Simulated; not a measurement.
# AlBH₂ (singlet): correlated methods under varied settings

Aim: run AlBH₂ (singlet) at one geometry under a spread of methods and options, and see what each costs and gives.

Computed with an electronic-structure code, Gaussian basis. Level: the settings change from run to run.

9 further runs of the same task are left out: 1 that didn't finish, 8 set aside as unsound or not needed.

**1. The system**

The geometry is a PBE0/def2-TZVP stationary point (not a proven minimum).

4 atoms, charge 0, spin multiplicity 1.

Atoms are counted from 1 here; the program's logs count them from 0.

Bond lengths: B1–Al2 2.240 Å, B1–H3 1.206 Å, B1–H4 1.206 Å. Angles: Al2–B1–H3 123.6°, Al2–B1–H4 123.6°, H3–B1–H4 112.9°.

**2. CCSDT(Q)/B/6-31G**

Input file in.yaml:

```yaml
crystal:
  periodic: [false, false, false]
  atoms:
    - {symbol: B, position_ang: [0.000000, 0.000000, 1.484785]}
    - {symbol: Al, position_ang: [0.000000, 0.000000, -0.755666]}
    - {symbol: H, position_ang: [0.000000, 1.004980, 2.151421]}
    - {symbol: H, position_ang: [0.000000, -1.004980, 2.151421]}
basis:
  gaussian: {orbitals: 6-31G}
magnetization: {spin_polarized: false}
hamiltonian: {xc: {name: B3LYP}}
correlation: {method: ccsdt_q_b, electrons: valence}
```

Command:

```
$ dft run in.yaml --threads 1 --pin off --events-out ev --progress --plain --max-ram 2393MiB
```

Output:

```text
Functional definition: B3LYP
  name "B3LYP"
  cite "Stephens, Devlin, Chabalowski & Frisch, J. Phys. Chem. 98, 11623 (1994) doi:10.1021/j100096a001"
  cite "Becke, Phys. Rev. A 38, 3098 (1988) doi:10.1103/PhysRevA.38.3098"
  cite "Lee, Yang & Parr, Phys. Rev. B 37, 785 (1988) doi:10.1103/PhysRevB.37.785"
  cite "Vosko, Wilk & Nusair, Can. J. Phys. 58, 1200 (1980) doi:10.1139/p80-159"
  parameter a0 = 0.2
  parameter ax = 0.72
  parameter ac = 0.81
  exchange = (1 - a0 - ax)*slater_x + ax*b88_x + a0*exact_x
  correlation = (1 - ac)*vwn_rpa_c + ac*lyp_c
558 factors; integrals over basis functions are off by at most 2.1e-7 eV
mean field evaluation 1: about -7302.0600 eV, gradient 1.5e1 eV
mean field evaluation 2: about -7302.0480 eV, gradient 1.5e1 eV
mean field evaluation 4: about -7303.0219 eV, gradient 7.9e-1 eV
mean field evaluation 8: about -7303.0234 eV, gradient 1.8e-3 eV
mean field -7303.02340667 eV, -268.3811600280 hartree, gradient 1.3e-6 eV, S^2 0.000000; 0 other end points of the search recorded, 0 dependent functions left out; unrestricted orbitals would lower it
mean field evaluation 16: about -7282.8901 eV, gradient 6.9e0 eV
6 core orbitals not correlated: weight in the atoms' cores, before any rotation towards them, 1.000 or more for the frozen orbitals, at most 0.000 for the correlated occupied ones
reference -7282.90341336 eV, -267.6417639119 hartree; 4, 4 occupied and 16, 16 virtual orbitals, 558 factors
second order -2.12943326 eV of doubles, -0.08402831 eV of singles
cycle   1  -2.68902525 eV  change   -4.8e-1 eV  update   7.3e-2
cycle   2  -2.99321645 eV  change   -3.0e-1 eV  update   3.4e-2
cycle   3  -3.00535307 eV  change   -1.2e-2 eV  update   1.1e-2
cycle   4  -3.00582216 eV  change   -4.7e-4 eV  update   6.0e-3
cycle   5  -3.00707108 eV  change   -1.2e-3 eV  update   3.6e-3
cycle   6  -3.00759374 eV  change   -5.2e-4 eV  update   2.6e-3
cycle   7  -3.00832563 eV  change   -7.3e-4 eV  update   1.3e-3
cycle   8  -3.00878380 eV  change   -4.6e-4 eV  update   6.2e-4
cycle   9  -3.00883066 eV  change   -4.7e-5 eV  update   2.7e-4
cycle  10  -3.00871996 eV  change    1.1e-4 eV  update   1.0e-4
cycle  11  -3.00873069 eV  change   -1.1e-5 eV  update   4.0e-5
cycle  12  -3.00873862 eV  change   -7.9e-6 eV  update   1.7e-5
cycle  13  -3.00875422 eV  change   -1.6e-5 eV  update   6.6e-6
cycle  14  -3.00875808 eV  change   -3.9e-6 eV  update   2.9e-6
cycle  15  -3.00875829 eV  change   -2.1e-7 eV  update   1.3e-6
cycle  16  -3.00875759 eV  change    7.0e-7 eV  update   6.4e-7
cycle  17  -3.00875718 eV  change    4.1e-7 eV  update   3.1e-7
perturbative correction -0.00311133 eV, -0.0001143393 hartree
Total energy: -7285.91528187 eV, -267.7524480380 hartree
```

Wall time 0.51 s (1 thread of AMD EPYC 9R05, shared host).

From the report: correlation -3.0119 eV; T1 0.013; largest double amplitude 0.11. The orbitals are Kohn-Sham ones, so correlation energy and T1 don't compare with those on Hartree-Fock orbitals.

**3. CISDT/6-31G**

in.yaml: that of step 2 with these lines changed.

```diff
@@ -9,4 +9,2 @@
   gaussian: {orbitals: 6-31G}
-magnetization: {spin_polarized: false}
-hamiltonian: {xc: {name: B3LYP}}
-correlation: {method: ccsdt_q_b, electrons: valence}
+correlation: {active_space: {ras: {orbitals: [4, 0, 16], electrons: 8, max_holes: 3, max_particles: 3}, fixed_orbitals: true}}
```

Same command.

Output:

```text
Functional definition: HF
  name "HF"
  cite "Fock, Z. Phys. 61, 126 (1930) doi:10.1007/BF01340294"
  parent pbe
  exchange = exact_x
  correlation = 0
328 factors; integrals over basis functions are off by at most 2.6e-4 eV
mean field evaluation 1: about -7282.5234 eV, gradient 9.1e0 eV
mean field evaluation 2: about -7282.5214 eV, gradient 9.0e0 eV
mean field evaluation 4: about -7283.0585 eV, gradient 5.7e-1 eV
mean field evaluation 8: about -7283.0605 eV, gradient 2.6e-4 eV
mean field -7283.06054585 eV, -267.6475384244 hartree, gradient 2.9e-6 eV, S^2 0.000000; 0 other end points of the search recorded, 0 dependent functions left out
reference -7283.06054585 eV, -267.6475384244 hartree; 10, 10 occupied and 16, 16 virtual orbitals, 328 factors
state -7285.78108275 eV, -267.7475163113 hartree
Total energy: -7285.78108275 eV, -267.7475163113 hartree
```

Wall time 0.33 s (1 thread of AMD EPYC 9R05, shared host).

From the report: 28,313 determinants.

**4. HF/cc-pVDZ**

in.yaml: that of step 3 with these lines changed.

```diff
@@ -8,3 +8,6 @@
 basis:
-  gaussian: {orbitals: 6-31G}
-correlation: {active_space: {ras: {orbitals: [4, 0, 16], electrons: 8, max_holes: 3, max_particles: 3}, fixed_orbitals: true}}
+  gaussian: {orbitals: cc-pVDZ}
+magnetization: {spin_polarized: false}
+hamiltonian: {xc: hf}
+accuracy: high
+output: {orbitals: {seedname: orbitals}}
```

Same command.

Output:

```text
Functional definition: HF
  name "HF"
  cite "Fock, Z. Phys. 61, 126 (1930) doi:10.1007/BF01340294"
  parent pbe
  exchange = exact_x
  correlation = 0
894 factors; integrals over basis functions are off by at most 3.1e-9 eV
mean field evaluation 1: about -7283.2428 eV, gradient 1.1e1 eV
mean field evaluation 2: about -7283.2433 eV, gradient 1.1e1 eV
mean field evaluation 4: about -7283.9751 eV, gradient 8.2e-1 eV
mean field evaluation 8: about -7283.9806 eV, gradient 3.4e-4 eV
mean field evaluation 16: about -7272.1554 eV, gradient 2.2e1 eV
mean field -7283.98062807 eV, -267.6813508223 hartree, gradient 1.0e-8 eV, S^2 0.000000; 0 other end points of the search recorded, 0 dependent functions left out
reference -7283.98062807 eV, -267.6813508223 hartree; 10, 10 occupied and 32, 32 virtual orbitals, 894 factors
Total energy: -7283.98062807 eV, -267.6813508223 hartree
```

It took 0.21 s on 1 thread of AMD EPYC 9R05, shared host.

**5. CISD/6-31G**

in.yaml: that of step 4 with these lines changed.

```diff
@@ -8,6 +8,5 @@
 basis:
-  gaussian: {orbitals: cc-pVDZ}
-magnetization: {spin_polarized: false}
-hamiltonian: {xc: hf}
-accuracy: high
-output: {orbitals: {seedname: orbitals}}
+  gaussian: {orbitals: 6-31G}
+correlation: {active_space: {ras: {orbitals: [4, 0, 16], electrons: 8, max_holes: 2, max_particles: 2}, fixed_orbitals: true}}
+scf: {lower_state_search: off}
+output: {forces: true}
```

The command is unchanged.

Output:

```text
Functional definition: HF
  name "HF"
  cite "Fock, Z. Phys. 61, 126 (1930) doi:10.1007/BF01340294"
  parent pbe
  exchange = exact_x
  correlation = 0
these checks for a lower state are left out or cut short: starts, cluster_reference, orbital_swaps, neighbouring_geometries, increment
328 factors; integrals over basis functions are off by at most 2.6e-4 eV
mean field evaluation 1: about -7282.5234 eV, gradient 9.1e0 eV
mean field evaluation 2: about -7282.5214 eV, gradient 9.0e0 eV
mean field evaluation 4: about -7283.0585 eV, gradient 5.7e-1 eV
mean field evaluation 8: about -7283.0605 eV, gradient 2.6e-4 eV
mean field -7283.06054585 eV, -267.6475384244 hartree, gradient 2.9e-6 eV, S^2 0.000000; 0 other end points of the search recorded, 0 dependent functions left out
reference -7283.06054585 eV, -267.6475384244 hartree; 10, 10 occupied and 16, 16 virtual orbitals, 328 factors
state -7285.72670637 eV, -267.7455180163 hartree
the calculation of the forces begins
Total energy: -7285.72670637 eV, -267.7455180163 hartree
Atom 0 at     0.000000     0.000000     1.484785 Å, force    -0.000000     0.000000     0.244366 eV/Å
Atom 1 at     0.000000     0.000000    -0.755666 Å, force     0.000000    -0.000000    -0.353534 eV/Å
Atom 2 at     0.000000     1.004980     2.151421 Å, force     0.000000     0.185473     0.054584 eV/Å
Atom 3 at     0.000000    -1.004980     2.151421 Å, force     0.000000    -0.185473     0.054584 eV/Å
Dipole moment:     0.000000    -0.000000     0.111975 e Å
Checks for a lower state left out: starts, cluster_reference, orbital_swaps, neighbouring_geometries, increment
```

Wall time 0.24 s (1 thread of AMD EPYC 9R05, shared host).

From the report: 1,805 determinants.

**6. BCCD(T) on UHF/6-31G**

in.yaml: that of step 5 with these lines changed.

```diff
@@ -9,4 +9,5 @@
   gaussian: {orbitals: 6-31G}
-correlation: {active_space: {ras: {orbitals: [4, 0, 16], electrons: 8, max_holes: 2, max_particles: 2}, fixed_orbitals: true}}
-scf: {lower_state_search: off}
-output: {forces: true}
+magnetization: {spin_polarized: true, initial_magnetization: 0}
+hamiltonian: {pseudopotentials: {relativity: none}}
+correlation: {method: bccd_t, electrons: outside_noble_gas}
+scf: {lower_state_search: light}
```

The command is unchanged.

Output:

```text
Functional definition: HF
  name "HF"
  cite "Fock, Z. Phys. 61, 126 (1930) doi:10.1007/BF01340294"
  parent pbe
  exchange = exact_x
  correlation = 0
328 factors; integrals over basis functions are off by at most 2.6e-4 eV
mean field evaluation 1: about -7282.5234 eV, gradient 6.4e0 eV
mean field evaluation 2: about -7282.5214 eV, gradient 6.4e0 eV
mean field evaluation 4: about -7283.0585 eV, gradient 4.1e-1 eV
mean field evaluation 8: about -7283.0605 eV, gradient 1.8e-4 eV
mean field evaluation 16: about -7283.0636 eV, gradient 1.7e-1 eV
mean field evaluation 32: about -7283.1718 eV, gradient 1.9e-1 eV
mean field evaluation 64: about -7282.4683 eV, gradient 7.1e-1 eV
mean field evaluation 96: about -7283.1739 eV, gradient 6.4e-6 eV
mean field evaluation 128: about -7281.5199 eV, gradient 8.9e-2 eV
mean field evaluation 160: about -7279.3479 eV, gradient 7.6e0 eV
mean field evaluation 192: about -7281.3248 eV, gradient 2.9e0 eV
mean field evaluation 224: about -7280.1270 eV, gradient 4.9e-1 eV
mean field evaluation 256: about -7281.5165 eV, gradient 1.5e-2 eV
mean field evaluation 288: about -7283.0597 eV, gradient 1.3e-1 eV
mean field evaluation 320: about -7282.3709 eV, gradient 6.2e-3 eV
mean field evaluation 352: about -7279.5639 eV, gradient 2.0e-1 eV
mean field evaluation 384: about -7279.5612 eV, gradient 1.5e-1 eV
mean field -7283.17391930 eV, -267.6517048217 hartree, gradient 6.4e-6 eV, S^2 0.530757; 15 other end points of the search recorded, 0 dependent functions left out
determinant -7283.17391930 eV, -267.6517048217 hartree, with singles and doubles -7285.84681480 eV, -267.7499319195 hartree
determinant -7282.37092984 eV, -267.6221955032 hartree, with singles and doubles -7285.18245881 eV, -267.7255172874 hartree
determinant -7281.51654883 eV, -267.5907975802 hartree, with singles and doubles -7284.11877495 eV, -267.6864276265 hartree
determinant -7280.14553445 eV, -267.5404137310 hartree, with singles and doubles -7282.77975530 eV, -267.6372195618 hartree
6 core orbitals not correlated: weight in the atoms' cores, before any rotation towards them, 1.000 or more for the frozen orbitals, at most 0.000 for the correlated occupied ones
reference -7283.17391930 eV, -267.6517048217 hartree; 4, 4 occupied and 16, 16 virtual orbitals, 328 factors
second order -1.90025923 eV of doubles, -0.00000000 eV of singles
cycle   1  -2.70714436 eV  change   -3.4e-2 eV  update   1.8e-2
cycle   2  -2.69707419 eV  change    1.0e-2 eV  update   1.3e-2
cycle   3  -2.69890650 eV  change   -1.8e-3 eV  update   1.1e-2
cycle   4  -2.71866846 eV  change   -2.0e-2 eV  update   9.6e-3
cycle   5  -2.74683208 eV  change   -2.8e-2 eV  update   7.7e-3
cycle   6  -2.73983713 eV  change    7.0e-3 eV  update   7.2e-3
cycle   7  -2.75645865 eV  change   -1.7e-2 eV  update   6.3e-3
cycle   8  -2.73136759 eV  change    2.5e-2 eV  update   6.3e-3
cycle   9  -2.73676489 eV  change   -5.4e-3 eV  update   2.3e-3
cycle  10  -2.72941889 eV  change    7.3e-3 eV  update   1.8e-3
cycle  11  -2.72804434 eV  change    1.4e-3 eV  update   5.3e-4
cycle  12  -2.73057772 eV  change   -2.5e-3 eV  update   3.0e-4
cycle  13  -2.72902459 eV  change    1.6e-3 eV  update   2.3e-4
cycle  14  -2.72925052 eV  change   -2.3e-4 eV  update   6.0e-5
cycle  15  -2.72927461 eV  change   -2.4e-5 eV  update   2.9e-5
cycle  16  -2.72921911 eV  change    5.6e-5 eV  update   1.8e-5
cycle  17  -2.72924199 eV  change   -2.3e-5 eV  update   9.0e-6
cycle  18  -2.72922777 eV  change    1.4e-5 eV  update   5.4e-6
cycle  19  -2.72922724 eV  change    5.2e-7 eV  update   2.8e-6
perturbative correction -0.04843846 eV, -0.0017800807 hartree
Total energy: -7285.95158501 eV, -267.7537821537 hartree
```

Wall time 0.57 s (1 thread of AMD EPYC 9R05, shared host).

From the report: ⟨S²⟩ of the determinant 0.531 (pure singlet: 0.00); correlation -2.7777 eV; largest double amplitude 0.10. The determinant is far from a pure spin state, so its energy mixes those of several spin states (harmless only where they are near-degenerate, as at dissociation).

**7. CCSDT(Q)/B on RHF/6-31G**

Input file in.yaml:

```yaml
crystal:
  periodic: [false, false, false]
  atoms:
    - {symbol: B, position_ang: [0.000000, 0.000000, 1.484785]}
    - {symbol: Al, position_ang: [0.000000, 0.000000, -0.755666]}
    - {symbol: H, position_ang: [0.000000, 1.004980, 2.151421]}
    - {symbol: H, position_ang: [0.000000, -1.004980, 2.151421]}
basis:
  gaussian: {orbitals: 6-31G}
magnetization: {spin_polarized: false}
correlation: {method: ccsdt_q_b, electrons: outside_noble_gas}
scf: {lower_state_search: full}
output: {forces: true}
```

The command is unchanged.

Output:

```text
Functional definition: HF
  name "HF"
  cite "Fock, Z. Phys. 61, 126 (1930) doi:10.1007/BF01340294"
  parent pbe
  exchange = exact_x
  correlation = 0
558 factors; integrals over basis functions are off by at most 2.1e-7 eV
mean field evaluation 1: about -7282.5235 eV, gradient 9.1e0 eV
mean field evaluation 2: about -7282.5214 eV, gradient 9.0e0 eV
mean field evaluation 4: about -7283.0586 eV, gradient 5.7e-1 eV
mean field evaluation 8: about -7283.0606 eV, gradient 3.8e-4 eV
mean field evaluation 16: about -7283.0606 eV, gradient 2.7e-6 eV
mean field evaluation 32: about -7279.5566 eV, gradient 2.1e-1 eV
mean field -7283.06056139 eV, -267.6475389953 hartree, gradient 2.7e-6 eV, S^2 0.000000; 0 other end points of the search recorded, 0 dependent functions left out; unrestricted orbitals would lower it
6 core orbitals not correlated: weight in the atoms' cores, before any rotation towards them, 1.000 or more for the frozen orbitals, at most 0.000 for the correlated occupied ones
reference -7283.06056139 eV, -267.6475389953 hartree; 4, 4 occupied and 16, 16 virtual orbitals, 558 factors
second order -2.06268063 eV of doubles, -0.00000000 eV of singles
cycle   1  -2.56574879 eV  change   -5.0e-1 eV  update   7.6e-2
cycle   2  -2.89377840 eV  change   -3.3e-1 eV  update   3.6e-2
cycle   3  -2.90237329 eV  change   -8.6e-3 eV  update   9.7e-3
cycle   4  -2.90233105 eV  change    4.2e-5 eV  update   5.4e-3
cycle   5  -2.90364450 eV  change   -1.3e-3 eV  update   3.4e-3
cycle   6  -2.90457648 eV  change   -9.3e-4 eV  update   2.4e-3
cycle   7  -2.90512692 eV  change   -5.5e-4 eV  update   1.3e-3
cycle   8  -2.90551413 eV  change   -3.9e-4 eV  update   5.8e-4
cycle   9  -2.90552203 eV  change   -7.9e-6 eV  update   2.6e-4
cycle  10  -2.90540143 eV  change    1.2e-4 eV  update   9.9e-5
cycle  11  -2.90540776 eV  change   -6.3e-6 eV  update   3.9e-5
cycle  12  -2.90541887 eV  change   -1.1e-5 eV  update   1.5e-5
cycle  13  -2.90543692 eV  change   -1.8e-5 eV  update   6.6e-6
cycle  14  -2.90543986 eV  change   -2.9e-6 eV  update   2.5e-6
cycle  15  -2.90543913 eV  change    7.3e-7 eV  update   1.1e-6
cycle  16  -2.90543846 eV  change    6.7e-7 eV  update   5.3e-7
perturbative correction -0.00298120 eV, -0.0001095573 hartree
the calculation of the forces begins
Total energy: -7285.96898106 eV, -267.7544214467 hartree
Atom 0 at     0.000000     0.000000     1.484785 Å, force    -0.000000    -0.000000     0.169021 eV/Å
Atom 1 at     0.000000     0.000000    -0.755666 Å, force    -0.000000    -0.000000    -0.371921 eV/Å
Atom 2 at     0.000000     1.004980     2.151421 Å, force     0.000000     0.258133     0.101450 eV/Å
Atom 3 at     0.000000    -1.004980     2.151421 Å, force    -0.000000    -0.258133     0.101450 eV/Å
Dipole moment:     0.000000     0.000000     0.087151 e Å
```

Run time: 1.1 s. Hardware: 1 thread of AMD EPYC 9R05, shared host.

From the report: correlation -2.9084 eV; T1 0.012; largest double amplitude 0.11.

**8. The runs in one table**

Where basis and cores are those of an earlier FCI/6-31G run (-7285.9703 eV), and the state is the same kind, the miss against it is given.

```
                               level         correlated  functions  energy (eV)  from FCI (meV)    time
CCSDT(Q)/B/6-31G (on B3LYP orbitals)            valence         26   -7285.9153            55.0  0.51 s
                         CISDT/6-31G  outside noble gas         26   -7285.7811           189.2  0.33 s
                          HF/cc-pVDZ                            42   -7283.9806                  0.21 s
                          CISD/6-31G  outside noble gas         26   -7285.7267           243.6  0.24 s
                BCCD(T) on UHF/6-31G  outside noble gas         26   -7285.9516                  0.57 s
             CCSDT(Q)/B on RHF/6-31G  outside noble gas         26   -7285.9690             1.3   1.1 s
```

**9. Outcome**

| quantity | value |
| --- | --- |
| runs | 6 |
| quickest | HF/cc-pVDZ, 0.21 s |
| slowest | CCSDT(Q)/B on RHF/6-31G, 1.1 s |

Total energies in different bases, with other cores or another treatment of relativity can't be set against each other. CCSDT(Q)/B on RHF/6-31G took 5 times as long as HF/cc-pVDZ; the jobs differ in more than the method. Among the correlated runs with a miss given, it spans +1 to +244 meV. Cores frozen from Kohn-Sham orbitals shift the total energy.
